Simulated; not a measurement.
System: rock-salt RbF. Method: PBE (plane waves, PAW).

Numerical settings: plane-wave cutoff 520 eV, 10×10×10 k mesh, Fermi–Dirac smearing 0.01 eV, scalar-relativistic PAW data made under PBE.

Energies at three volumes about the minimum:

```
V (Å³/atom)  E − E_lowest (meV/atom)
-----------  -----------------------
23.209                          0.77
23.682                          0.00
24.156                          0.69
```

Q: Fit a parabola by hand: where is the minimum, what lattice constant follows, and what is the bulk modulus?

A: Slopes: (0.00 − 0.77)/(23.682 − 23.209) = -1.628 and (0.69 − 0.00)/(24.156 − 23.682) = 1.456 meV/Å³. Curvature E″ = 2 × (1.456 − (-1.628))/(24.156 − 23.209) = 6.513 meV/Å⁶. From the middle of the first interval, the slope vanishes at V0 = 23.4455 − (-1.628)/6.513 = 23.695 Å³/atom. B = V0 E″ = 23.695 × 6.513 meV/Å³ × 0.1602 GPa per meV/Å³ = 24.7 GPa. With 8 atoms in the cube, a = (8 × 23.695)^(1/3) = 5.744 Å. The full Birch–Murnaghan fit to all volumes gives V0 = 23.685 Å³/atom and B0 = 24.6 GPa.

Measured, for comparison: bulk modulus 30.1 GPa (4 K, zero-point motion not removed; as tabulated in Doll and Stoll (1998), arXiv:cond-mat/9801031). Computed (rounded) less measured: bulk modulus -18 %.

The program is a first-principles code.
